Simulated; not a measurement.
# C₃H₂O: a spread of methods and bases, part 2 of 2

Gaussian basis; the settings change from run to run.

## Step 7: BLYP/STO-3G

Options: atoms shaken by 0.03 Å, density fitting with cc-pVTZ-jkfit, D4 dispersion, high accuracy.

in.yaml reads:

```yaml
crystal:
  periodic: [false, false, false]
  atoms:
    - {symbol: O, position_ang: [-0.025711, -1.885738, 0.870973]}
    - {symbol: C, position_ang: [0.007059, -0.754544, 0.359189]}
    - {symbol: C, position_ang: [0.579353, 0.274684, -0.522109]}
    - {symbol: C, position_ang: [-0.562493, 0.510684, 0.075288]}
    - {symbol: H, position_ang: [1.350572, 0.603231, -1.144808]}
    - {symbol: H, position_ang: [-1.402957, 1.314127, 0.201928]}
basis:
  gaussian: {orbitals: STO-3G, fitting: {mean_field: cc-pVTZ-jkfit}}
hamiltonian: {xc: {name: BLYP}, dispersion: d4}
accuracy: high
output: {forces: true}
```

Launch:

```sh
$ dft run in.yaml --threads 4 --pin off --events-out ev --progress --plain --max-ram 10444MiB
```

The program printed, cut to the lines that bear on the results:

```text
Functional definition: BLYP
  name "BLYP"
  cite "Becke, Phys. Rev. A 38, 3098 (1988) doi:10.1103/PhysRevA.38.3098"
  cite "Lee, Yang & Parr, Phys. Rev. B 37, 785 (1988) doi:10.1103/PhysRevB.37.785"
[...]
376 factors; integrals over basis functions are off by at most 8.2e-4 eV
[...]
mean field -5117.31423872 eV, -188.0578296329 hartree, gradient 5.6e-8 eV, S^2 0.000000; 0 other end points of the search recorded, 0 dependent functions left out
[...]
reference -5117.31427422 eV, -188.0578309375 hartree; 14, 14 occupied and 8, 8 virtual orbitals, 376 factors
Total energy: -5117.51808116 eV, -188.0653207042 hartree
Atom 0 at    -0.025711    -1.885738     0.870973 Å, force     0.168185    -1.075718     0.561443 eV/Å
Atom 1 at     0.007059    -0.754544     0.359189 Å, force     0.409911    -2.447990     0.631053 eV/Å
Atom 2 at     0.579353     0.274684    -0.522109 Å, force     2.259131    -1.241371    -0.648677 eV/Å
Atom 3 at    -0.562493     0.510684     0.075288 Å, force    -6.081380     4.859005     1.450953 eV/Å
Atom 4 at     1.350572     0.603231    -1.144808 Å, force     1.809304     1.153295    -1.714837 eV/Å
Atom 5 at    -1.402957     1.314127     0.201928 Å, force     1.434848    -1.247221    -0.279935 eV/Å
Dipole moment:     0.009165     0.454406    -0.214823 e Å
```

Run time: 0.35 s. Hardware: 4 threads of Intel Xeon Platinum 8488C, shared host.

Largest force 7.918 eV/Å, dipole 2.41 D.

## Step 8: B2PLYP/aug-cc-pVTZ

Set apart from the defaults: the search for lower states set to light.

in.yaml reads:

```yaml
crystal:
  periodic: [false, false, false]
  atoms:
    - {symbol: O, position_ang: [-0.020132, -1.860645, 0.852058]}
    - {symbol: C, position_ang: [-0.008383, -0.772880, 0.353942]}
    - {symbol: C, position_ang: [0.589298, 0.229129, -0.462180]}
    - {symbol: C, position_ang: [-0.581244, 0.510078, 0.123637]}
    - {symbol: H, position_ang: [1.362111, 0.622759, -1.110324]}
    - {symbol: H, position_ang: [-1.341650, 1.271547, 0.242866]}
basis:
  gaussian: {orbitals: aug-cc-pVTZ}
hamiltonian: {xc: {name: B2PLYP}}
scf: {lower_state_search: light}
output: {forces: true}
```

Same command.

The program printed, cut to the lines that bear on the results:

```text
Functional definition: B2PLYP
  name "B2PLYP"
  cite "Grimme, J. Chem. Phys. 124, 034108 (2006) doi:10.1063/1.2148954"
  cite "Becke, Phys. Rev. A 38, 3098 (1988) doi:10.1103/PhysRevA.38.3098"
  cite "Lee, Yang & Parr, Phys. Rev. B 37, 785 (1988) doi:10.1103/PhysRevB.37.785"
[...]
1358 factors; integrals over basis functions are off by at most 7.9e-4 eV
[...]
mean field -5179.48063006 eV, -190.3424023765 hartree, gradient 3.0e-6 eV, S^2 0.000000; 0 other end points of the search recorded, 0 dependent functions left out
4 core orbitals not correlated: weight in the atoms' cores, before any rotation towards them, 1.000 or more for the frozen orbitals, at most 0.000 for the correlated occupied ones
reference -5179.48079226 eV, -190.3424083374 hartree; 10, 10 occupied and 216, 216 virtual orbitals, 1358 factors
second order -23.03389897 eV of doubles, -0.00000000 eV of singles
[...]
Total energy: -5185.69994498 eV, -190.5709579844 hartree
Atom 0 at    -0.020132    -1.860645     0.852058 Å, force    -0.007153    -0.643066     0.294594 eV/Å
Atom 1 at    -0.008383    -0.772880     0.353942 Å, force     0.004066     0.309797    -0.142279 eV/Å
Atom 2 at     0.589298     0.229129    -0.462180 Å, force     0.416976     0.135365    -0.314898 eV/Å
Atom 3 at    -0.581244     0.510078     0.123637 Å, force    -0.412660     0.333872     0.100452 eV/Å
Atom 4 at     1.362111     0.622759    -1.110324 Å, force    -0.087858    -0.047276     0.074803 eV/Å
Atom 5 at    -1.341650     1.271547     0.242866 Å, force     0.086629    -0.088692    -0.012672 eV/Å
Dipole moment:     0.008708     0.807435    -0.369739 e Å
```

It took 6.5 s on 4 threads of Intel Xeon Platinum 8488C, shared host; peak memory 0.79 GiB.

Largest force 0.707 eV/Å, dipole 4.27 D.

## Step 9: wB97X/STO-3G

in.yaml, as its differences from that of step 8:

```diff
@@ -10,5 +10,4 @@
 basis:
-  gaussian: {orbitals: aug-cc-pVTZ}
-hamiltonian: {xc: {name: B2PLYP}}
-scf: {lower_state_search: light}
+  gaussian: {orbitals: STO-3G}
+hamiltonian: {xc: {name: wB97X}}
 output: {forces: true}
```

The command is unchanged.

The program printed, cut to the lines that bear on the results:

```text
Functional definition: wB97X
  name "wB97X"
  cite "Chai & Head-Gordon, J. Chem. Phys. 128, 084106 (2008) doi:10.1063/1.2834918"
  cite "Becke, J. Chem. Phys. 107, 8554 (1997) doi:10.1063/1.475007"
[...]
  # The coefficients of nought are those of the uniform gas.
[...]
      + exact_x_lr(omega)
[...]
      + integral(e_c_pw_opposite_spin*poly(b97_u_opposite, 1, cos1, cos2, cos3, cos4))
304 factors; integrals over basis functions are off by at most 3.5e-5 eV
106 factors; integrals over basis functions are off by at most 1.2e-6 eV
[...]
mean field -5118.78206032 eV, -188.1117710818 hartree, gradient 2.7e-5 eV, S^2 0.000000; 0 other end points of the search recorded, 0 dependent functions left out
[...]
reference -5118.78204780 eV, -188.1117706215 hartree; 14, 14 occupied and 8, 8 virtual orbitals, 304 factors
Total energy: -5118.78204780 eV, -188.1117706215 hartree
Atom 0 at    -0.020132    -1.860645     0.852058 Å, force    -0.039329    -3.628258     1.661552 eV/Å
Atom 1 at    -0.008383    -0.772880     0.353942 Å, force     0.003567     0.259843    -0.119437 eV/Å
Atom 2 at     0.589298     0.229129    -0.462180 Å, force     0.875222     1.215759    -1.081502 eV/Å
Atom 3 at    -0.581244     0.510078     0.123637 Å, force    -0.845399     1.628605    -0.220477 eV/Å
Atom 4 at     1.362111     0.622759    -1.110324 Å, force     0.326567     0.184155    -0.281955 eV/Å
Atom 5 at    -1.341650     1.271547     0.242866 Å, force    -0.320628     0.339897     0.041818 eV/Å
Dipole moment:     0.005385     0.499908    -0.228913 e Å
```

Run time: 0.5 s. Hardware: 4 threads of Intel Xeon Platinum 8488C, shared host.

Largest force 3.991 eV/Å, dipole 2.64 D.

## Step 10: B97M-V/STO-3G

Set apart from the defaults: coordinates scaled by 1.25.

in.yaml reads:

```yaml
crystal:
  periodic: [false, false, false]
  atoms:
    - {symbol: O, position_ang: [-0.025165, -2.325806, 1.065072]}
    - {symbol: C, position_ang: [-0.010479, -0.966099, 0.442428]}
    - {symbol: C, position_ang: [0.736623, 0.286412, -0.577725]}
    - {symbol: C, position_ang: [-0.726555, 0.637598, 0.154547]}
    - {symbol: H, position_ang: [1.702638, 0.778449, -1.387905]}
    - {symbol: H, position_ang: [-1.677062, 1.589434, 0.303582]}
basis:
  gaussian: {orbitals: STO-3G}
hamiltonian: {xc: {name: B97M-V}}
output: {forces: true}
```

Launched as before.

The program printed, cut to the lines that bear on the results:

```text
Functional definition: B97M-V
  name "B97M-V"
  cite "Mardirossian & Head-Gordon, J. Chem. Phys. 142, 074111 (2015) doi:10.1063/1.4907719"
  cite "Becke, J. Chem. Phys. 107, 8554 (1997) doi:10.1063/1.475007"
  cite "Vydrov & Van Voorhis, J. Chem. Phys. 133, 244103 (2010) doi:10.1063/1.3521275"
  # Of w^i u^j: cxij and so on, Table III.
[...]
  gx(w, u) = cx00 + cx01*u + cx02*u^2 + (cx10 + cx11*u)*w
  gss(w, u) = css00 + css02*u^2 + css10*w + (css32*w^3 + css42*w^4)*u^2
  gos(w, u) = cos00 + cos01*u + cos03*u^3 + cos10*w + cos32*w^3*u^2
[...]
      + integral(e_c_pw_mod_opposite_spin*gos(b97_w_opposite, b97_u_opposite)) + vv10(b, c)
301 factors; integrals over basis functions are off by at most 3.4e-5 eV
[...]
mean field -5113.34009546 eV, -187.9117825616 hartree, gradient 4.2e-5 eV, S^2 0.000000; 0 other end points of the search recorded, 0 dependent functions left out
[...]
reference -5113.34012033 eV, -187.9117834757 hartree; 14, 14 occupied and 8, 8 virtual orbitals, 301 factors
Total energy: -5113.34012033 eV, -187.9117834757 hartree
Atom 0 at    -0.025165    -2.325806     1.065072 Å, force     0.109248    10.111202    -4.630197 eV/Å
Atom 1 at    -0.010479    -0.966099     0.442428 Å, force    -0.024225    -2.244308     1.027722 eV/Å
Atom 2 at     0.736623     0.286412    -0.577725 Å, force    -5.890196    -0.133819     3.646386 eV/Å
Atom 3 at    -0.726555     0.637598     0.154547 Å, force     5.856356    -2.954567    -2.231885 eV/Å
Atom 4 at     1.702638     0.778449    -1.387905 Å, force    -3.339578    -1.594138     2.752600 eV/Å
Atom 5 at    -1.677062     1.589434     0.303582 Å, force     3.288395    -3.184371    -0.564626 eV/Å
Dipole moment:     0.005387     0.501130    -0.229467 e Å
```

Wall time 0.65 s (4 threads of Intel Xeon Platinum 8488C, shared host).

Largest force 11.121 eV/Å, dipole 2.65 D.

## Step 11: The runs in one table

```csv
level,charge,multiplicity,geometry,functions,energy (eV),time
wPBEh/6-31G*,0,1,relaxed,64,-5182.238,0.45 s
r2SCAN50/def2-SVPD,0,1,shaken,99,-5172.504,1.2 s
CAM-B3LYP/aug-cc-pVTZ,0,1,relaxed,230,-5187.199,8 s
revPBE/def2-SVPD,0,3,shaken,99,-5177.378,1.1 s
SPW92/def2-TZVP,-1,2,relaxed,136,-5145.456,0.5 s
BLYP/STO-3G,0,1,shaken,22,-5117.518,0.35 s
B2PLYP/aug-cc-pVTZ,0,1,relaxed,230,-5185.700,6.5 s
wB97X/STO-3G,0,1,relaxed,22,-5118.782,0.5 s
B97M-V/STO-3G,0,1,scaled,22,-5113.340,0.65 s
```

## Step 12: What came out

The summary covers parts 1 to 2.

| quantity | value |
| --- | --- |
| runs | 9 |
| quickest | BLYP/STO-3G, 0.35 s |
| slowest | CAM-B3LYP/aug-cc-pVTZ, 8 s |
| spread of total energies, same state and geometry | 68.4 eV |
| dipole, same state and geometry | 2.64 to 4.27 D |

**Reading.** Run time spans a factor of 23, from BLYP/STO-3G to CAM-B3LYP/aug-cc-pVTZ. The jobs differ in tasks and options as well as level. Total energies at one charge and spin differ by 68 eV between levels, so only differences within one level mean anything. At the PBE0-D4/def2-TZVP geometry and in the same state, runs without warnings or point charges leave forces up to 3.99 eV/Å (wB97X/STO-3G), against 26.4 eV/Å where the atoms were moved. At that geometry and state the dipole changes by 62 % between the lowest and highest value.
